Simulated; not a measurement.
**Property card for CeO$_{2}$**

CeO2:
Space group Fm-3m (No. 225); a = 5.465 Å, b = 5.465 Å, c = 5.465 Å, α = 90.00°, β = 90.00°, γ = 90.00°

```
atom  site  symmetry       x       y       z
----  ----  --------  ------  ------  ------
Ce      4a      m-3m  0.0000  0.0000  0.0000
O       8c      -43m  0.2500  0.2500  0.2500
```
(The calculation used a cell of 3 atoms; values per cell refer to that cell.)

Space group Fm-3m (No. 225), fluorite; conventional cell a = b = c = 5.465 Å, α = β = γ = 90.00°.

Method: plane-wave PAW PBE. Geometry: relaxed at this level of theory. Other levels are named where they apply.

### Cell and energy

```yaml
volume_per_atom: 13.60 Å³
density: 7.01 g/cm³
Formation energy from the elements (no fitted shifts): -3.41 eV/atom
```

### Electronic structure

```yaml
band_gap: 1.87 eV (indirect)
valence_band_maximum: on the K–Γ line, 29 % of the way from K
conduction_band_minimum: at L (4 equivalent valleys)
smallest_direct_gap_on_the_standard_path: 1.95 eV
electron_effective_mass: 1.4, 11, 11 mₑ (principal values)
Electron effective mass with spin–orbit coupling: 2.0, 12, 12 mₑ (principal values)
hole_effective_mass: 1.1, 1.4, 2.1 mₑ (principal values)
Hole effective mass with spin–orbit coupling: 1.1, 1.4, 2.1 mₑ (principal values)
Gap with spin–orbit coupling: 1.78 eV
```

### Mechanics

```yaml
Bulk modulus (Birch–Murnaghan fit): 173 GPa
Pressure derivative B′: 4.5
```

Measured values beside these (the calculation is for a static lattice, so differences also hold thermal and zero-point effects unless the basis says static lattice):

```tsv
quantity	measured	PBE	basis and source
a (Å)	5.391	5.465	0 K or low temperature; 0 K; extrapolated to 0 K; as given in arXiv:2411.06536
B₀ (GPa)	220	173	room temperature; as given in High Pressure Brillouin Spectroscopy and X-ray Diffraction of Cerium Dioxide, PMC8269805
ΔH_f (eV/atom)	-3.76	-3.41	room temperature; 298 K; as given in CRC Handbook of Chemistry and Physics, Standard Thermodynamic Properties of Chemical Substances
```

The PBE relaxation kept the symmetry of its start. The run is not spin-polarised. The 4f shell is in the valence. No Hubbard U is applied. The references are the lowest solids computed at this level, not always the standard phases (solids in place of the gases). Spin–orbit coupling is left out wherever it is not named.

Potentials: the earlier of the program's two PAW sets.
